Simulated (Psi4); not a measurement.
# CAM-B3LYP/def2-TZVPP run of O3 (SMILES O=[O+][O-])

What is the vertical singlet–triplet gap of O3 at CAM-B3LYP/def2-TZVPP? 

The results are computed with Psi4 1.11.

4 further runs of the same task are left out: 3 that didn't finish, 1 set aside as unsound or not needed.

**Experimental background.**

NIST CCCBDB quotes, for the gas: dipole moment 0.53 D.

The runs below are set against these values where they give the same quantity.

### 1 The structure to begin with

The species is O3 (3 atoms), meant as a singlet with charge 0. SMILES: `O=[O+][O-]`. The coordinates come from a PBE0-D4/def2-TZVP relaxation.

Bond lengths: O1–O2 1.238 Å, O2–O3 1.238 Å. Angles: O1–O2–O3 118.4°.

### 2 Energy and forces at CAM-B3LYP/def2-TZVPP

run_ase.py reads:

```python
import numpy as np
from ase.calculators.psi4 import Psi4
from ase import Atoms

a = Atoms(['O', 'O', 'O'], positions=[
    [0.848700, -0.535900, 0.409500],
    [-0.228900, -0.317600, -0.159400],
    [-0.619800, 0.853500, -0.250100],
])
calc = Psi4(atoms=a, method='cam-b3lyp', basis='def2-TZVPP', memory='1600MB', num_threads=1, charge=0, multiplicity=1, label='o3')
calc.psi4.set_options({'puream': True, 'e_convergence': 1e-09, 'd_convergence': 1e-08, 'scf_type': 'pk', 'dft_radial_points': 99, 'dft_spherical_points': 590})
a.calc = calc

forces = a.get_forces()
print(f'energy: {a.get_potential_energy():.6f} eV')
print('forces / eV A^-1')
print(np.round(forces, 5))
```

The run is started by

```bash
python run_ase.py
```

o3.dat:

```text
[...]
  Running in c1 symmetry.
[...]
  Nuclear repulsion =   70.641648328371076
[...]
  Multiplicity = 1
[...]
  Nalpha       = 12
  Nbeta        = 12
[...]
    Number of basis functions: 93
[...]
   @RKS iter   1:  -225.28430647351155   -1.64836e-01   7.46926e-03 DIIS/ADIIS
[...]
   @RKS iter  11:  -225.43871142857324   -3.80851e-12   3.56476e-09 DIIS
[...]
    Orbital Energies [Eh]
    ---------------------
    Doubly Occupied:
       1A    -19.517342     2A    -19.324360     3A    -19.324329
       4A     -1.482682     5A     -1.203190     6A     -0.859329
       7A     -0.698876     8A     -0.686472     9A     -0.674563
      10A     -0.434654    11A     -0.427569    12A     -0.414922
[...]
  @RKS Final Energy:  -225.43871142857324
   => Energetics <=
    Nuclear Repulsion Energy =             70.6416483283710761
    One-Electron Energy =                -449.0480003124665700
    Two-Electron Energy =                 171.8892272079920076
    DFT Exchange-Correlation Energy =     -18.9215866524697169
    Empirical Dispersion Energy =           0.0000000000000000
    VV10 Nonlocal Energy =                  0.0000000000000000
    Total Energy =                       -225.4387114285732423
[...]
 Multipole Moments:
 ------------------------------------------------------------------------------------
     Multipole            Electronic (a.u.)      Nuclear  (a.u.)        Total (a.u.)
 ------------------------------------------------------------------------------------
 L = 1.  Multiply by 2.5417464519 to convert [e a0] to [Debye]
 Dipole X            :         -0.1525648            0.0000000           -0.1525648
 Dipole Y            :         -0.2116650            0.0000000           -0.2116650
 Dipole Z            :         -0.1062401            0.0000000           -0.1062401
 Magnitude           :                                                    0.2817180
[...]
  -Total Gradient:
     Atom            X                  Y                   Z
    ------   -----------------  -----------------  -----------------
       1       -0.001439944116    -0.000883382391    -0.000884672873
       2        0.001922078589     0.002675515394     0.001339398711
       3       -0.000482776800    -0.001793024104    -0.000455173124
[...]
```

The script printed:

```text
energy: -6134.499802 eV
forces / eV A^-1
[[ 0.07404  0.04543  0.04549]
 [-0.09884 -0.13758 -0.06887]
 [ 0.02483  0.0922   0.02341]]
```

Wall time 26 s (1 thread of Intel Xeon Platinum 8259CL at 2.50GHz (Skylake/Cascade Lake), shared host); peak memory 0.83 GiB.

### 3 The triplet: a single-point energy at UCAM-B3LYP/def2-TZVPP

o3.py reads:

```python
import psi4

psi4.set_memory(1600000000)
psi4.set_num_threads(1)
psi4.core.set_output_file('run.log', False)

molecule = psi4.geometry("""
0 3
O      0.848700    -0.535900     0.409500
O     -0.228900    -0.317600    -0.159400
O     -0.619800     0.853500    -0.250100
symmetry c1
""")

options = {'basis': 'def2-TZVPP', 'reference': 'uks', 'puream': True, 'e_convergence': 1e-09, 'd_convergence': 1e-08, 'scf_type': 'pk', 'dft_radial_points': 99, 'dft_spherical_points': 590, 'maxiter': 200}
psi4.set_options(options)

energy_value, wavefunction = psi4.energy("CAM-B3LYP", molecule=molecule, return_wfn=True)
psi4.oeprop(wavefunction, "DIPOLE", "QUADRUPOLE", "MULLIKEN_CHARGES", title="CAM-B3LYP")
print(f'total energy {energy_value:.8f} hartree = {energy_value * 27.211386:.5f} eV')
for k, v in sorted(psi4.core.scalar_variables().items()):
    print(f'{k:45s} {v:18.10f}')
```

The run is started by

```bash
python o3.py
```

run.log:

```text
[...]
  Running in c1 symmetry.
[...]
  Nuclear repulsion =   70.641648328371076
[...]
  Multiplicity = 3
[...]
  Nalpha       = 13
  Nbeta        = 11
[...]
    Number of basis functions: 93
[...]
   @UKS iter   1:  -225.28044932147651   -1.60979e-01   6.15003e-03 DIIS/ADIIS
[...]
   @UKS iter  13:  -225.38946004872619   -3.63798e-12   3.76451e-09 DIIS
[...]
   @S^2 Observed:                2.014489456E+00
[...]
    Orbital Energies [Eh]
    ---------------------
    Alpha Occupied:
       1A    -19.482908     2A    -19.331900     3A    -19.331889
       4A     -1.486181     5A     -1.219030     6A     -0.889470
       7A     -0.721770     8A     -0.699994     9A     -0.690076
      10A     -0.487818    11A     -0.458124    12A     -0.457721
      13A     -0.362303
    Alpha Virtual:
      14A      0.144242    15A      0.219360    16A      0.326697
      17A      0.391109    18A      0.394649    19A      0.419587
      20A      0.467124    21A      0.472723    22A      0.500523
      23A      0.522269    24A      0.533385    25A      0.585165
[...]
  @UKS Final Energy:  -225.38946004872619
   => Energetics <=
    Nuclear Repulsion Energy =             70.6416483283710761
    One-Electron Energy =                -449.1549900759461593
    Two-Electron Energy =                 172.0854718007701365
    DFT Exchange-Correlation Energy =     -18.9615901019212636
    Empirical Dispersion Energy =           0.0000000000000000
    VV10 Nonlocal Energy =                  0.0000000000000000
    Total Energy =                       -225.3894600487261926
[...]
 Multipole Moments:
 ------------------------------------------------------------------------------------
     Multipole            Electronic (a.u.)      Nuclear  (a.u.)        Total (a.u.)
 ------------------------------------------------------------------------------------
 L = 1.  Multiply by 2.5417464519 to convert [e a0] to [Debye]
 Dipole X            :         -0.1310394            0.0000000           -0.1310394
 Dipole Y            :         -0.1506715            0.0000000           -0.1506715
 Dipole Z            :          0.0000000            0.0000000            0.0000000
 Magnitude           :                                                    0.1996829
 L = 2.  Multiply by 1.3450342976 to convert [e a0^2] to [Debye ang]
 Quadrupole XX       :        -52.2890990           40.0777250          -12.2113740
 Quadrupole XY       :         29.2131365          -28.1926187            1.0205178
[...]
  Mulliken Charges: (a.u.)
   Center  Symbol    Alpha    Beta     Spin     Total
       1     O     4.43442  3.69788  0.73654 -0.13230
       2     O     4.13116  3.60425  0.52692  0.26459
       3     O     4.43442  3.69787  0.73655 -0.13229
   Total alpha = 13.00000, Total beta = 11.00000, Total charge =  0.00000
```

Standard output:

```text
total energy -225.38946005 hartree = -6133.15960 eV
CURRENT ENERGY                                   -225.3894600487
CURRENT REFERENCE ENERGY                         -225.3894600487
DD SOLVATION ENERGY                                 0.0000000000
DFT FUNCTIONAL TOTAL ENERGY                      -225.3894600487
DFT TOTAL ENERGY                                 -225.3894600487
DFT VV10 ENERGY                                     0.0000000000
DFT XC ENERGY                                     -18.9615901019
GRID ELECTRONS ALPHA                               12.9999999010
GRID ELECTRONS BETA                                10.9999999603
GRID ELECTRONS TOTAL                               23.9999998614
NUCLEAR REPULSION ENERGY                           70.6416483284
ONE-ELECTRON ENERGY                              -449.1549900759
PCM POLARIZATION ENERGY                             0.0000000000
PE ENERGY                                           0.0000000000
SCF ITERATION ENERGY                             -225.3894600487
SCF ITERATIONS                                     13.0000000000
SCF TOTAL ENERGY                                 -225.3894600487
TWO-ELECTRON ENERGY                               172.0854718008
XC GRID RADIAL POINTS                              99.0000000000
XC GRID SPHERICAL POINTS                          590.0000000000
XC GRID TOTAL POINTS                           166319.0000000000
```

It took 22 s on 1 thread of Intel Xeon Platinum 8259CL at 2.50GHz (Skylake/Cascade Lake), shared host; peak memory 0.82 GiB.

### 4 Results

Level: CAM-B3LYP/def2-TZVPP.

```
                                        quantity          value
                           singlet: total energy  -225.43871 Eh
                          singlet: dipole moment         0.72 D
                            singlet: HOMO energy      -11.29 eV
                            singlet: LUMO energy       -3.67 eV
                          singlet: HOMO–LUMO gap        7.62 eV
               singlet: largest force on an atom     0.183 eV/Å
                           triplet: total energy  -225.38946 Eh
                          triplet: dipole moment         0.51 D
     triplet: HOMO energy (highest over α and β)       -9.86 eV
      triplet: LUMO energy (lowest over α and β)       -4.93 eV
                                   triplet: ⟨S²⟩          2.014
vertical energy of the triplet above the singlet       1.340 eV
```

In words: At this shape the triplet lies 1.34 eV (31 kcal/mol) above the singlet. At CAM-B3LYP/def2-TZVPP: The measured dipole moment is 0.53 D (NIST CCCBDB); the computed value is 0.19 D (35 %) too high.
